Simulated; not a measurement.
Rock-salt KI, relaxed (plane waves) with several semilocal functionals. Each gives its own volume and its own bulk modulus:

```csv
level,V0 (Å³/atom),bulk modulus B0 (GPa),ln V0,ln B0
LDA,39.608,16.01,3.6790,2.7732
r²SCAN,44.596,12.38,3.7976,2.5161
PBE,46.312,10.59,3.8354,2.3599
```

Problem. Fit a straight line to ln B0 against ln V0. What does it predict for PBEsol, whose volume is 43.003 Å³/atom?

Solution. With x = ln V0 and y = ln B0: means 3.77067 and 2.54973; Σ(Δx Δy) = -0.03368, Σ(Δx²) = 0.01332, so the slope is -2.53. At x = 3.7613 the line gives y = 2.54973 + (-2.53) × (3.7613 − 3.77067) = 2.5734, or 13.11 GPa. The run with PBEsol gives 12.18 GPa, -7.1 % from the line. The rows used scatter about it by up to 3.5 %, while the largest value lies 51 % above the smallest. For comparison, PBE's own equation of state has B′ = 4.8, the slope −d ln B/d ln V at a fixed functional; the two needn't agree, since functionals also differ at one volume.

Measured: 12.7 GPa (measured, 4 K, zero-point motion not removed; as tabulated in Doll and Stoll (1998), arXiv:cond-mat/9801031).

The program's density-functional and Hartree–Fock values are scalar-relativistic unless marked +SOC, with PAW data made under PBE.

The program is an electronic-structure code.
